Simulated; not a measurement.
**BSiH (singlet): inputs that go wrong at distance B2–H3 = 4.007 Å**

3 inputs are run for BSiH (singlet) as typed; the log has to tell whether the result can be used and what must change.

Program: an electronic-structure code, Gaussian basis. Level of theory: the settings change from run to run. These are calculated values, not measurements.

20 further runs of the same task are left out: 2 for a known fault of the program, 16 that didn't finish, 2 set aside as unsound or not needed.

## 1. The geometry

The geometry derives from a PBE0/def2-TZVP stationary point (not a proven minimum). One bond is set to the value named and the two fragments are kept rigid.

3 atoms, charge 0, spin multiplicity 1.

Atoms are counted from 1 here; the program's logs count them from 0.

Bond lengths: Si1–B2 1.895 Å.

## 2. Try 1

Contents of in.yaml:

```yaml
crystal:
  periodic: [false, false, false]
  atoms:
    - {symbol: Si, position_ang: [0.000000, 0.000000, -2.599099]}
    - {symbol: B, position_ang: [0.000000, 0.000000, -0.703951]}
    - {symbol: H, position_ang: [0.000000, 0.000000, 3.303049]}
basis:
  gaussian: {orbitals: pcseg-2}
correlation: {active_space: {window: {electrons: 2, orbitals: 2}, states: [{multiplicity: 1, weights: []}]}}
```

On the command line:

```
dft run in.yaml --threads 1 --pin off --events-out ev --progress --plain --max-ram 2393MiB
```

The log of the run:

```text
Error: set 0 has no weights, but each of its states needs one positive weight
```

Run time: 0.03 s. Hardware: 1 thread of Arm Neoverse V2, shared host.

What is wrong: The run was refused. The list of states asked for (weights, spin or count) can't be met. Fix: mend what the message names.

## 3. Try 2

Contents of in.yaml:

```yaml
crystal:
  periodic: [false, false, false]
  atoms:
    - {symbol: Si, position_ang: [0.000000, 0.000000, -2.599099]}
    - {symbol: B, position_ang: [0.000000, 0.000000, -0.703951]}
    - {symbol: H, position_ang: [0.000000, 0.000000, 3.303049]}
basis:
  gaussian: {orbitals: 6-31G, fitting: {mean_field: def2-universal-jkfit}}
correlation: {method: fic_mrcisd_q, electrons: outside_noble_gas, active_space: {window: {electrons: 2, orbitals: 2}, places: [1, 2]}}
accuracy: high
```

The command is unchanged.

The log of the run:

```text
Error: invalid value for `correlation.active_space`: name one of window, places and ras
```

Run time: 0.03 s. Hardware: 1 thread of Arm Neoverse V2, shared host.

What is wrong: The run was refused. The active space is defined twice. To mend it, keep one definition.

## 4. Try 3

Contents of in.yaml:

```yaml
crystal:
  periodic: [false, false, false]
  atoms:
    - {symbol: Si, position_ang: [0.000000, 0.000000, -2.599099]}
    - {symbol: B, position_ang: [0.000000, 0.000000, -0.703951]}
    - {symbol: H, position_ang: [0.000000, 0.000000, 3.303049]}
basis:
  gaussian: {orbitals: pcseg-2}
magnetization: {spin_polarized: false}
correlation: {method: ccsd_t, frozen_orbitals: {Si: 9}}
accuracy: high
scf: {lower_state_search: off}
output: {forces: true}
```

The command is unchanged.

The log of the run:

```text
Functional definition: HF
  name "HF"
  cite "Fock, Z. Phys. 61, 126 (1930) doi:10.1007/BF01340294"
  parent pbe
  exchange = exact_x
  correlation = 0
these checks for a lower state are left out or cut short: starts, cluster_reference, orbital_swaps, neighbouring_geometries, increment
Error: "frozen_orbitals" has no count for B
```

It took 0.03 s on 1 thread of Arm Neoverse V2, shared host.

**Diagnosis.** The run was refused. The frozen-orbital counts are incomplete or too large. To mend it, leave frozen_orbitals out, or give each element a count that its core has.

## 5. How the runs ended

```
try                   level    ended                                                               cause    time
  1     CASSCF(2,2)/pcseg-2  refused  the list of states asked for (weights, spin or count) can't be met  0.03 s
  2     MRCISD+Q(2,2)/6-31G  refused                                   the active space is defined twice  0.03 s
  3  CCSD(T) on RHF/pcseg-2  refused               the frozen-orbital counts are incomplete or too large  0.03 s
```

3 refused.
